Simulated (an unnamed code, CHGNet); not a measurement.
# How well does each level of theory give the formation enthalpy of anti-La2O3-type Mg3Sb2?

Reference value: -0.49 eV/atom (measured, 298 K, no zero-point or thermal correction, our sources range from -0.622 to -0.490; as tabulated in Zhang et al. (2018), doi:10.1038/s41524-018-0065-z).

| level (code) | value (eV/atom) | difference (eV/atom) |
|---|---|---|
| CHGNet 0.3.0 | -0.397 | +0.093 |
| LDA (unnamed code) | -0.406 | +0.084 |
| PBE (unnamed code) | -0.379 | +0.111 |
| PBE-D4 (unnamed code) | -0.418 | +0.072 |
| rVV10 (unnamed code) | -0.347 | +0.143 |
| r²SCAN (unnamed code) | -0.496 | -0.006 |
| PBE0 (unnamed code) | -0.495 | -0.005 |

Any of these levels can be the nearest once the reference is moved by up to 0.132 eV/atom (a margin picked here for doubts on the reference and the settings, and for temperature and zero-point motion) and values within 0.010 eV/atom count as equal.

The reference isn't brought to a static lattice, while the calculations are for one, so the differences are not the levels' errors alone.  Density-functional levels without +SOC have no spin–orbit coupling, which shifts binding energies of heavy elements. CHGNet 0.3.0: the energies of CHGNet 0.3.0 can hold anion corrections fitted to measured formation enthalpies. Each level is taken at its own relaxed cell. With PBE-D4, an interatomic distance lies near a switch in the dispersion term, which can move the relaxed cell. The unnamed code's density-functional and Hartree–Fock values are scalar-relativistic unless marked +SOC, with PAW data made under PBE.

Machine-learned potentials (CHGNet 0.3.0) are trained on DFT data: a solid inside that data is no test of them.

Differences are worked out from the printed values.

The unnamed code is a program for electronic structure.
